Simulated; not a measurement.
## Data sheet: In₂O₃ (DFT)

In₂O₃:
```
CELL_PARAMETERS angstrom
      2.75636     1.59138     4.84469
     -2.75636     1.59138     4.84469
      0.00000    -3.18277     4.84469
ATOMIC_POSITIONS crystal
  In 0.14255 0.14255 0.14255
  In 0.85745 0.85745 0.85745
  In 0.35745 0.35745 0.35745
  In 0.64255 0.64255 0.64255
  O  0.54580 0.25000 0.95420
  O  0.45420 0.75000 0.04580
  O  0.95420 0.54580 0.25000
  O  0.04580 0.45420 0.75000
  O  0.25000 0.95420 0.54580
  O  0.75000 0.04580 0.45420
```

Space group R-3c (No. 167), corundum; conventional cell a = b = 5.513 Å, c = 14.534 Å, α = β = 90.00°, γ = 120.00°.

Method: the unnamed program at the PBEsol level (PAW). Structure relaxed to zero pressure with the same functional. Other levels are named where they apply.

Cell and energy:

Volume per atom: 12.75 Å³
Density: 7.23 g/cm³
Formation energy from the elements (no fitted shifts): -1.58 eV/atom

Electronic structure:

* **Band gap**: 1.11 eV (indirect)
* **Valence-band maximum**: off the standard path, at k = (0.021, 0.031, 0.323) in fractions of the reciprocal vectors
* **Conduction-band minimum**: at Γ
* **Smallest direct gap on the standard path**: 1.16 eV
* **Electron effective mass**: 0.15 mₑ (isotropic)
* **Electron effective mass with spin–orbit coupling**: 0.15 mₑ (isotropic)
* **HSE06 gap on the PBEsol cell**: 2.73 eV
* **Gap with spin–orbit coupling**: 1.11 eV

Mechanics:

Bulk modulus (Birch–Murnaghan fit): 1610 kbar
Pressure derivative B′: 4.0
Elastic constants (relaxed ions, GPa): C11 = 282, C12 = 151, C13 = 113, C14 = 7.3, C33 = 209, C44 = 60.6
Mechanical stability: stable (all eigenvalues of C positive)
Hill bulk and shear moduli: 166 and 63.1 GPa
Young's modulus: 168 GPa
Poisson's ratio: 0.33
Debye temperature from the elastic constants: 422 K

Dielectric response:

* **Electronic dielectric constant ε∞ (DFPT)**: 5.24 (xx = yy), 4.98 (zz)
* **Born charges (a third of the trace)**: In +3.35, O -2.24 e

Measured values beside these (the calculation is for a static lattice, so differences also hold thermal and zero-point effects unless the basis says static lattice):

| quantity | measured | PBEsol | basis and source |
|---|---|---|---|
| gap (eV) | 3.02 | 1.11 (1.11 with spin–orbit coupling); HSE06 2.73 | optical gap; temperature not stated; as given in Jiangang He, Cesare Franchini, Journal of Physics Condensed Matter (2017), arXiv:1706.08159 |

The workflow started from a Materials Project entry (that database holds measured and hypothetical structures alike); the Crystallography Open Database files this formula in space group No. 167, but the cells were not matched. It is not the phase usual at ambient conditions (space group No. 206). Symmetry was held in the PBEsol relaxation; its stability against distortions is not shown here. The references are the lowest solids computed at this level, not always the standard phases (solids in place of the gases). Spin–orbit coupling is left out wherever it is not named.

Potentials: the earlier of the program's two PAW sets. The files were generated under PBE; for other functionals the program regenerates the frozen cores, and for LDA and PBEsol the local potential too.
